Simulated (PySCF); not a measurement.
# CH4O (methanol): B3LYP/STO-3G

What is the vertical ionisation energy of CH4O (methanol) at B3LYP/STO-3G? The job is set up through a Python script.

The calculation is run with PySCF 2.14.0.

6 further runs of the same task are left out: 6 set aside as unsound or not needed.

**Experimental background.**

NIST CCCBDB quotes, for the gas: vertical ionisation energy 10.96 eV.

The runs below are set against these values where they give the same quantity.

### 1 The molecule

CH4O: 6 atoms, total charge 0, spin state singlet. As SMILES, `CO`. The shape is that of a PBE0-D4/def2-TZVP optimisation.

Bond lengths: C1–O2 1.409 Å, C1–H3 1.090 Å, C1–H4 1.097 Å, C1–H5 1.097 Å, O2–H6 0.959 Å. Angles: C1–O2–H6 108.5°, O2–C1–H3 107.0°, O2–C1–H4 112.4°, O2–C1–H5 112.4°, H3–C1–H4 108.1°, H3–C1–H5 108.1°, H4–C1–H5 108.6°.

### 2 The energy at B3LYP/STO-3G

Input file input.py:

```python
from pyscf import gto, dft

mol = gto.M(
    atom='''
C   -0.088400  -0.207400  -0.275700
O   -0.165000   0.316500   1.030100
H   -0.864700  -0.968400  -0.360900
H    0.878800  -0.683600  -0.479200
H   -0.272700   0.554400  -1.043400
H    0.512100   0.988500   1.129100
''',
    verbose=3,
    basis='sto-3g',
    max_memory=1860,
    spin=0,
)

mf = dft.RKS(mol)
mf.xc = 'b3lyp'
mf.grids.level = 5
mf.conv_tol = 1e-10
mf.kernel()
if not mf.converged:
    mf = mf.newton().run(mf.mo_coeff, mf.mo_occ)

e_tot = mf.e_tot
print('E(%s) = %.9f' % ('B3LYP', e_tot))
```

Started as:

```
$ OMP_NUM_THREADS=1 python input.py
```

Standard output:

```text
converged SCF energy = -114.170068754443
E(B3LYP) = -114.170068754
```

It took 2.3 s on 1 thread of Arm Neoverse V1, shared host; peak memory 0.18 GiB.

### 3 The doublet cation at the same level

Input file calc.py:

```python
from pyscf import gto, dft

mol = gto.M(
    atom='''
C   -0.088400  -0.207400  -0.275700
O   -0.165000   0.316500   1.030100
H   -0.864700  -0.968400  -0.360900
H    0.878800  -0.683600  -0.479200
H   -0.272700   0.554400  -1.043400
H    0.512100   0.988500   1.129100
''',
    spin=1,
    max_memory=1860,
    charge=1,
    verbose=3,
    basis='sto-3g',
)

ks = dft.UKS(mol, xc='b3lyp')
ks.conv_tol = 1e-10
ks.grids.level = 5
ks.kernel()
if not ks.converged:
    ks = ks.newton().run(ks.mo_coeff, ks.mo_occ)

e_final = ks.e_tot
print(f'total energy: {e_final:.8f} hartree')
```

Started as:

```
$ OMP_NUM_THREADS=1 python calc.py
```

Standard output:

```text
converged SCF energy = -113.859298895343  <S^2> = 0.75215644  2S+1 = 2.0021553
total energy: -113.85929890 hartree
```

It took 3.9 s on 1 thread of Arm Neoverse V1, shared host; peak memory 0.18 GiB.

### 4 Summary of results

Level: B3LYP/STO-3G.

```
                                          quantity          value
                        singlet CH4O: total energy  -114.17007 Eh
                       singlet CH4O: dipole moment         1.37 D
                         singlet CH4O: HOMO energy       -3.83 eV
                         singlet CH4O: LUMO energy        9.09 eV
                       singlet CH4O: HOMO–LUMO gap       12.92 eV
                      doublet cation: total energy  -113.85930 Eh
doublet cation: HOMO energy (highest over α and β)      -17.42 eV
 doublet cation: LUMO energy (lowest over α and β)      -12.88 eV
                              doublet cation: ⟨S²⟩          0.752
vertical ionisation energy (to the doublet cation)       8.456 eV
```

What this shows: The vertical ionisation energy comes to 8.46 eV (195 kcal/mol). −ε(HOMO) before ionisation, 3.83 eV, is 4.62 eV below this ionisation energy. The measured vertical value is 10.96 eV (NIST CCCBDB): this level is 2.50 eV (23 %) too low. In a minimal basis such a difference can be off by several eV, whatever the method. Mulliken charges (doublet cation) run from -0.13 on C1 to +0.40 on H6.
